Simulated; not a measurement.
TiPbO₃ (cubic perovskite, space group No. 221) is relaxed with LDA (plane waves, PAW). What lattice parameters of the conventional cell result?

a = 3.885 Å.

Is it a metal or does it have a gap at this level?

A gap of 1.52 eV.

Measured, for comparison: a (Å) 3.930 [0 K or low temperature; 0 K; as given in D. I. Bilc, R. Orlando, R. Shaltaf et al., Physical Review B (2008), arXiv:0805.0753] against 3.885. The calculation is for a static lattice.

Space group Pm-3m (cubic perovskite). This is a known high-temperature phase of the composition, computed here at zero pressure and temperature. Symmetry was held in the LDA relaxation. At this level the phase is dynamically unstable (imaginary phonons). The run is not spin-polarised. Scalar-relativistic: spin–orbit coupling is off unless named, which matters more the heavier the elements.

Potentials: the earlier of the program's two PAW sets. The files were generated under PBE; for other functionals the program regenerates the frozen cores, and for LDA and PBEsol the local potential too.
